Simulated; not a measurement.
# AlBeH2 (doublet): PBE, BLYP, r2SCAN, B97M-V, PBE0, B3LYP, wB97M-V, B2PLYP over vertical spin and charge gaps, def2-QZVPP, part 2 of 3

Gaussian basis; def2-QZVPP, all electrons in the functionals, frozen cores in the correlation of double hybrids and RPA. Earlier steps stand in the parts before.

## Step 14: B97M-V, charge 0, doublet

The input, in.yaml:

```yaml
crystal:
  periodic: [false, false, false]
  atoms:
    - {symbol: Al, position_ang: [0.000000, -0.087238, 0.612491]}
    - {symbol: Be, position_ang: [0.000000, 0.145516, -1.694725]}
    - {symbol: H, position_ang: [0.000000, 0.998189, 1.792085]}
    - {symbol: H, position_ang: [0.000000, 0.036007, -3.035011]}
basis:
  gaussian: {orbitals: "def2-QZVPP.json"}
magnetization: {spin_polarized: true, initial_magnetization: 1}
hamiltonian: {xc: {name: B97M-V}}
```

Launch:

```bash
$ dft run in.yaml --threads 1 --pin off --events-out ev --progress --plain --max-ram 2393MiB
```

The log of the run (excerpt; [...] marks lines left out):

```text
Functional definition: B97M-V
  name "B97M-V"
  cite "Mardirossian & Head-Gordon, J. Chem. Phys. 142, 074111 (2015) doi:10.1063/1.4907719"
  cite "Becke, J. Chem. Phys. 107, 8554 (1997) doi:10.1063/1.475007"
  cite "Vydrov & Van Voorhis, J. Chem. Phys. 133, 244103 (2010) doi:10.1063/1.3521275"
  # Of w^i u^j: cxij and so on, Table III.
[...]
  gx(w, u) = cx00 + cx01*u + cx02*u^2 + (cx10 + cx11*u)*w
[...]
  gos(w, u) = cos00 + cos01*u + cos03*u^3 + cos10*w + cos32*w^3*u^2
[...]
      + integral(e_c_pw_mod_opposite_spin*gos(b97_w_opposite, b97_u_opposite)) + vv10(b, c)
642 factors; their error is unknown
[...]
mean field -7027.90073281 eV, -258.2705882484 hartree, gradient 2.2e-5 eV, S^2 0.754423; 4 other end points of the search recorded, 0 dependent functions left out
reference -7027.90081067 eV, -258.2705911099 hartree; 10, 9 occupied and 156, 157 virtual orbitals, 642 factors
Total energy: -7027.90081067 eV, -258.2705911099 hartree
```

Run time: 26 s. Hardware: 1 thread of Arm Neoverse V2, shared host; peak memory 0.35 GiB.

From the report: ⟨S²⟩ of the determinant 0.754 (pure doublet: 0.75).

## Step 15: B97M-V, charge 0, quartet

in.yaml, as its differences from that of step 14:

```diff
@@ -9,3 +9,3 @@
   gaussian: {orbitals: "def2-QZVPP.json"}
-magnetization: {spin_polarized: true, initial_magnetization: 1}
+magnetization: {spin_polarized: true, initial_magnetization: 3}
 hamiltonian: {xc: {name: B97M-V}}
```

Launched as before.

The log of the run (excerpt; [...] marks lines left out):

```text
Functional definition: B97M-V
  name "B97M-V"
  cite "Mardirossian & Head-Gordon, J. Chem. Phys. 142, 074111 (2015) doi:10.1063/1.4907719"
  cite "Becke, J. Chem. Phys. 107, 8554 (1997) doi:10.1063/1.475007"
  cite "Vydrov & Van Voorhis, J. Chem. Phys. 133, 244103 (2010) doi:10.1063/1.3521275"
  # Of w^i u^j: cxij and so on, Table III.
[...]
  gx(w, u) = cx00 + cx01*u + cx02*u^2 + (cx10 + cx11*u)*w
[...]
  gos(w, u) = cos00 + cos01*u + cos03*u^3 + cos10*w + cos32*w^3*u^2
[...]
      + integral(e_c_pw_mod_opposite_spin*gos(b97_w_opposite, b97_u_opposite)) + vv10(b, c)
642 factors; their error is unknown
[...]
mean field -7025.33243946 eV, -258.1762052089 hartree, gradient 4.2e-5 eV, S^2 3.752422; 0 other end points of the search recorded, 0 dependent functions left out
reference -7025.33251942 eV, -258.1762081472 hartree; 11, 8 occupied and 155, 158 virtual orbitals, 642 factors
Total energy: -7025.33251942 eV, -258.1762081472 hartree
```

Wall time 11 s (1 thread of Arm Neoverse V2, shared host); peak memory 0.25 GiB.

From the report: ⟨S²⟩ of the determinant 3.752 (pure quartet: 3.75).

From charge 0, doublet: +59.2 kcal/mol.

## Step 16: B97M-V, charge 1, singlet

in.yaml, as its differences from that of step 15:

```diff
@@ -9,3 +9,3 @@
   gaussian: {orbitals: "def2-QZVPP.json"}
-magnetization: {spin_polarized: true, initial_magnetization: 3}
+total_charge: 1
 hamiltonian: {xc: {name: B97M-V}}
```

Same command.

The log of the run (excerpt; [...] marks lines left out):

```text
Functional definition: B97M-V
  name "B97M-V"
  cite "Mardirossian & Head-Gordon, J. Chem. Phys. 142, 074111 (2015) doi:10.1063/1.4907719"
  cite "Becke, J. Chem. Phys. 107, 8554 (1997) doi:10.1063/1.475007"
  cite "Vydrov & Van Voorhis, J. Chem. Phys. 133, 244103 (2010) doi:10.1063/1.3521275"
  # Of w^i u^j: cxij and so on, Table III.
[...]
  gx(w, u) = cx00 + cx01*u + cx02*u^2 + (cx10 + cx11*u)*w
[...]
  gos(w, u) = cos00 + cos01*u + cos03*u^3 + cos10*w + cos32*w^3*u^2
[...]
      + integral(e_c_pw_mod_opposite_spin*gos(b97_w_opposite, b97_u_opposite)) + vv10(b, c)
642 factors; their error is unknown
[...]
mean field -7020.75073707 eV, -258.0078307517 hartree, gradient 4.1e-5 eV, S^2 0.000000; 0 other end points of the search recorded, 0 dependent functions left out
reference -7020.75080811 eV, -258.0078333624 hartree; 9, 9 occupied and 157, 157 virtual orbitals, 642 factors
Total energy: -7020.75080811 eV, -258.0078333624 hartree
```

It took 7 s on 1 thread of Arm Neoverse V2, shared host.

From charge 0, doublet: +164.9 kcal/mol.

## Step 17: B97M-V, charge 1, triplet

in.yaml, as its differences from that of step 16:

```diff
@@ -10,2 +10,3 @@
 total_charge: 1
+magnetization: {spin_polarized: true, initial_magnetization: 2}
 hamiltonian: {xc: {name: B97M-V}}
```

The command is unchanged.

The log of the run (excerpt; [...] marks lines left out):

```text
Functional definition: B97M-V
  name "B97M-V"
  cite "Mardirossian & Head-Gordon, J. Chem. Phys. 142, 074111 (2015) doi:10.1063/1.4907719"
  cite "Becke, J. Chem. Phys. 107, 8554 (1997) doi:10.1063/1.475007"
  cite "Vydrov & Van Voorhis, J. Chem. Phys. 133, 244103 (2010) doi:10.1063/1.3521275"
  # Of w^i u^j: cxij and so on, Table III.
[...]
  gx(w, u) = cx00 + cx01*u + cx02*u^2 + (cx10 + cx11*u)*w
[...]
  gos(w, u) = cos00 + cos01*u + cos03*u^3 + cos10*w + cos32*w^3*u^2
[...]
      + integral(e_c_pw_mod_opposite_spin*gos(b97_w_opposite, b97_u_opposite)) + vv10(b, c)
642 factors; their error is unknown
[...]
mean field -7018.32051849 eV, -257.9185218661 hartree, gradient 2.8e-5 eV, S^2 2.003475; 6 other end points of the search recorded, 0 dependent functions left out
reference -7018.32059627 eV, -257.9185247242 hartree; 10, 8 occupied and 156, 158 virtual orbitals, 642 factors
Total energy: -7018.32059627 eV, -257.9185247242 hartree
```

Run time: 29 s. Hardware: 1 thread of Arm Neoverse V2, shared host; peak memory 0.37 GiB.

From the report: ⟨S²⟩ of the determinant 2.003 (pure triplet: 2.00).

From charge 0, doublet: +220.9 kcal/mol.

## Step 18: PBE0, charge 0, doublet

in.yaml, as its differences from that of step 17:

```diff
@@ -9,4 +9,4 @@
   gaussian: {orbitals: "def2-QZVPP.json"}
-total_charge: 1
-magnetization: {spin_polarized: true, initial_magnetization: 2}
-hamiltonian: {xc: {name: B97M-V}}
+magnetization: {spin_polarized: true, initial_magnetization: 1}
+hamiltonian: {xc: {name: PBE0}}
+output: {orbitals: {seedname: orbitals}}
```

Launched as before.

The log of the run (excerpt; [...] marks lines left out):

```text
Functional definition: PBE0
  name "PBE0"
  cite "Adamo & Barone, J. Chem. Phys. 110, 6158 (1999) doi:10.1063/1.478522"
  cite "Perdew, Burke & Ernzerhof, Phys. Rev. Lett. 77, 3865 (1996) doi:10.1103/PhysRevLett.77.3865"
  parent pbe
[...]
697 factors; their error is unknown
[...]
mean field -7024.84613448 eV, -258.1583338304 hartree, gradient 1.9e-5 eV, S^2 0.763162; 1 other end points of the search recorded, 0 dependent functions left out
reference -7024.84617564 eV, -258.1583353431 hartree; 10, 9 occupied and 156, 157 virtual orbitals, 697 factors
Total energy: -7024.84617564 eV, -258.1583353431 hartree
```

Run time: 4.9 s. Hardware: 1 thread of Arm Neoverse V2, shared host; peak memory 0.26 GiB.

From the report: ⟨S²⟩ of the determinant 0.763 (pure doublet: 0.75).

## Step 19: PBE0, charge 0, quartet

in.yaml, as its differences from that of step 18:

```diff
@@ -9,3 +9,3 @@
   gaussian: {orbitals: "def2-QZVPP.json"}
-magnetization: {spin_polarized: true, initial_magnetization: 1}
+magnetization: {spin_polarized: true, initial_magnetization: 3}
 hamiltonian: {xc: {name: PBE0}}
```

Launched as before.

The log of the run (excerpt; [...] marks lines left out):

```text
Functional definition: PBE0
  name "PBE0"
  cite "Adamo & Barone, J. Chem. Phys. 110, 6158 (1999) doi:10.1063/1.478522"
  cite "Perdew, Burke & Ernzerhof, Phys. Rev. Lett. 77, 3865 (1996) doi:10.1103/PhysRevLett.77.3865"
  parent pbe
[...]
697 factors; their error is unknown
[...]
mean field -7022.42743125 eV, -258.0694481262 hartree, gradient 3.8e-5 eV, S^2 3.752442; 2 other end points of the search recorded, 0 dependent functions left out
reference -7022.42747414 eV, -258.0694497023 hartree; 11, 8 occupied and 155, 158 virtual orbitals, 697 factors
Total energy: -7022.42747414 eV, -258.0694497023 hartree
```

It took 4.8 s on 1 thread of Arm Neoverse V2, shared host; peak memory 0.25 GiB.

From the report: ⟨S²⟩ of the determinant 3.752 (pure quartet: 3.75).

From charge 0, doublet: +55.8 kcal/mol.

## Step 20: PBE0, charge 1, singlet

in.yaml, as its differences from that of step 19:

```diff
@@ -9,3 +9,3 @@
   gaussian: {orbitals: "def2-QZVPP.json"}
-magnetization: {spin_polarized: true, initial_magnetization: 3}
+total_charge: 1
 hamiltonian: {xc: {name: PBE0}}
```

Same command.

The log of the run (excerpt; [...] marks lines left out):

```text
Functional definition: PBE0
  name "PBE0"
  cite "Adamo & Barone, J. Chem. Phys. 110, 6158 (1999) doi:10.1063/1.478522"
  cite "Perdew, Burke & Ernzerhof, Phys. Rev. Lett. 77, 3865 (1996) doi:10.1103/PhysRevLett.77.3865"
  parent pbe
[...]
697 factors; their error is unknown
[...]
mean field -7017.69201601 eV, -257.8954248259 hartree, gradient 2.5e-5 eV, S^2 0.000000; 0 other end points of the search recorded, 0 dependent functions left out
reference -7017.69205275 eV, -257.8954261761 hartree; 9, 9 occupied and 157, 157 virtual orbitals, 697 factors
Total energy: -7017.69205275 eV, -257.8954261761 hartree
```

Wall time 2.1 s (1 thread of Arm Neoverse V2, shared host).

From charge 0, doublet: +165.0 kcal/mol.

## Step 21: PBE0, charge 1, triplet

in.yaml, as its differences from that of step 20:

```diff
@@ -10,2 +10,3 @@
 total_charge: 1
+magnetization: {spin_polarized: true, initial_magnetization: 2}
 hamiltonian: {xc: {name: PBE0}}
```

Launched as before.

The log of the run (excerpt; [...] marks lines left out):

```text
Functional definition: PBE0
  name "PBE0"
  cite "Adamo & Barone, J. Chem. Phys. 110, 6158 (1999) doi:10.1063/1.478522"
  cite "Perdew, Burke & Ernzerhof, Phys. Rev. Lett. 77, 3865 (1996) doi:10.1103/PhysRevLett.77.3865"
  parent pbe
[...]
697 factors; their error is unknown
[...]
mean field -7015.38485678 eV, -257.8106382880 hartree, gradient 2.4e-5 eV, S^2 2.011129; 1 other end points of the search recorded, 0 dependent functions left out
reference -7015.38489676 eV, -257.8106397572 hartree; 10, 8 occupied and 156, 158 virtual orbitals, 697 factors
Total energy: -7015.38489676 eV, -257.8106397572 hartree
```

Wall time 4.7 s (1 thread of Arm Neoverse V2, shared host); peak memory 0.26 GiB.

From the report: ⟨S²⟩ of the determinant 2.011 (pure triplet: 2.00).

From charge 0, doublet: +218.2 kcal/mol.

## Step 22: B3LYP, charge 0, doublet

in.yaml, as its differences from that of step 21:

```diff
@@ -9,5 +9,3 @@
   gaussian: {orbitals: "def2-QZVPP.json"}
-total_charge: 1
-magnetization: {spin_polarized: true, initial_magnetization: 2}
-hamiltonian: {xc: {name: PBE0}}
-output: {orbitals: {seedname: orbitals}}
+magnetization: {spin_polarized: true, initial_magnetization: 1}
+hamiltonian: {xc: {name: B3LYP}}
```

Same command.

The log of the run (excerpt; [...] marks lines left out):

```text
Functional definition: B3LYP
  name "B3LYP"
  cite "Stephens, Devlin, Chabalowski & Frisch, J. Phys. Chem. 98, 11623 (1994) doi:10.1021/j100096a001"
  cite "Becke, Phys. Rev. A 38, 3098 (1988) doi:10.1103/PhysRevA.38.3098"
  cite "Lee, Yang & Parr, Phys. Rev. B 37, 785 (1988) doi:10.1103/PhysRevB.37.785"
  cite "Vosko, Wilk & Nusair, Can. J. Phys. 58, 1200 (1980) doi:10.1139/p80-159"
[...]
678 factors; their error is unknown
[...]
mean field -7029.74952002 eV, -258.3385299253 hartree, gradient 1.3e-5 eV, S^2 0.758817; 1 other end points of the search recorded, 0 dependent functions left out
reference -7029.74976858 eV, -258.3385390599 hartree; 10, 9 occupied and 156, 157 virtual orbitals, 678 factors
Total energy: -7029.74976858 eV, -258.3385390599 hartree
```

Run time: 5.5 s. Hardware: 1 thread of Arm Neoverse V2, shared host; peak memory 0.25 GiB.

From the report: ⟨S²⟩ of the determinant 0.759 (pure doublet: 0.75).

## Step 23: B3LYP, charge 0, quartet

in.yaml, as its differences from that of step 22:

```diff
@@ -9,3 +9,3 @@
   gaussian: {orbitals: "def2-QZVPP.json"}
-magnetization: {spin_polarized: true, initial_magnetization: 1}
+magnetization: {spin_polarized: true, initial_magnetization: 3}
 hamiltonian: {xc: {name: B3LYP}}
```

Launched as before.

The log of the run (excerpt; [...] marks lines left out):

```text
Functional definition: B3LYP
  name "B3LYP"
  cite "Stephens, Devlin, Chabalowski & Frisch, J. Phys. Chem. 98, 11623 (1994) doi:10.1021/j100096a001"
  cite "Becke, Phys. Rev. A 38, 3098 (1988) doi:10.1103/PhysRevA.38.3098"
  cite "Lee, Yang & Parr, Phys. Rev. B 37, 785 (1988) doi:10.1103/PhysRevB.37.785"
  cite "Vosko, Wilk & Nusair, Can. J. Phys. 58, 1200 (1980) doi:10.1139/p80-159"
[...]
678 factors; their error is unknown
[...]
mean field -7027.10091497 eV, -258.2411954850 hartree, gradient 1.9e-5 eV, S^2 3.753430; 2 other end points of the search recorded, 0 dependent functions left out
reference -7027.10115913 eV, -258.2412044577 hartree; 11, 8 occupied and 155, 158 virtual orbitals, 678 factors
Total energy: -7027.10115913 eV, -258.2412044577 hartree
```

Wall time 4.8 s (1 thread of Arm Neoverse V2, shared host); peak memory 0.25 GiB.

From the report: ⟨S²⟩ of the determinant 3.753 (pure quartet: 3.75).

From charge 0, doublet: +61.1 kcal/mol.

## Step 24: B3LYP, charge 1, singlet

in.yaml, as its differences from that of step 23:

```diff
@@ -9,3 +9,3 @@
   gaussian: {orbitals: "def2-QZVPP.json"}
-magnetization: {spin_polarized: true, initial_magnetization: 3}
+total_charge: 1
 hamiltonian: {xc: {name: B3LYP}}
```

Same command.

The log of the run (excerpt; [...] marks lines left out):

```text
Functional definition: B3LYP
  name "B3LYP"
  cite "Stephens, Devlin, Chabalowski & Frisch, J. Phys. Chem. 98, 11623 (1994) doi:10.1021/j100096a001"
  cite "Becke, Phys. Rev. A 38, 3098 (1988) doi:10.1103/PhysRevA.38.3098"
  cite "Lee, Yang & Parr, Phys. Rev. B 37, 785 (1988) doi:10.1103/PhysRevB.37.785"
  cite "Vosko, Wilk & Nusair, Can. J. Phys. 58, 1200 (1980) doi:10.1139/p80-159"
[...]
678 factors; their error is unknown
[...]
mean field -7022.65088286 eV, -258.0776598214 hartree, gradient 3.6e-5 eV, S^2 0.000000; 0 other end points of the search recorded, 0 dependent functions left out
reference -7022.65113261 eV, -258.0776689997 hartree; 9, 9 occupied and 157, 157 virtual orbitals, 678 factors
Total energy: -7022.65113261 eV, -258.0776689997 hartree
```

It took 2.4 s on 1 thread of Arm Neoverse V2, shared host.

From charge 0, doublet: +163.7 kcal/mol.

## Step 25: B3LYP, charge 1, triplet

in.yaml, as its differences from that of step 24:

```diff
@@ -10,2 +10,3 @@
 total_charge: 1
+magnetization: {spin_polarized: true, initial_magnetization: 2}
 hamiltonian: {xc: {name: B3LYP}}
```

Launched as before.

The log of the run (excerpt; [...] marks lines left out):

```text
Functional definition: B3LYP
  name "B3LYP"
  cite "Stephens, Devlin, Chabalowski & Frisch, J. Phys. Chem. 98, 11623 (1994) doi:10.1021/j100096a001"
  cite "Becke, Phys. Rev. A 38, 3098 (1988) doi:10.1103/PhysRevA.38.3098"
  cite "Lee, Yang & Parr, Phys. Rev. B 37, 785 (1988) doi:10.1103/PhysRevB.37.785"
  cite "Vosko, Wilk & Nusair, Can. J. Phys. 58, 1200 (1980) doi:10.1139/p80-159"
[...]
678 factors; their error is unknown
[...]
mean field -7020.24679985 eV, -257.9893114005 hartree, gradient 3.6e-5 eV, S^2 2.010851; 1 other end points of the search recorded, 0 dependent functions left out
reference -7020.24704881 eV, -257.9893205495 hartree; 10, 8 occupied and 156, 158 virtual orbitals, 678 factors
Total energy: -7020.24704881 eV, -257.9893205495 hartree
```

It took 5.5 s on 1 thread of Arm Neoverse V2, shared host; peak memory 0.25 GiB.

From the report: ⟨S²⟩ of the determinant 2.011 (pure triplet: 2.00).

From charge 0, doublet: +219.1 kcal/mol.

[end of part 2 of 3]
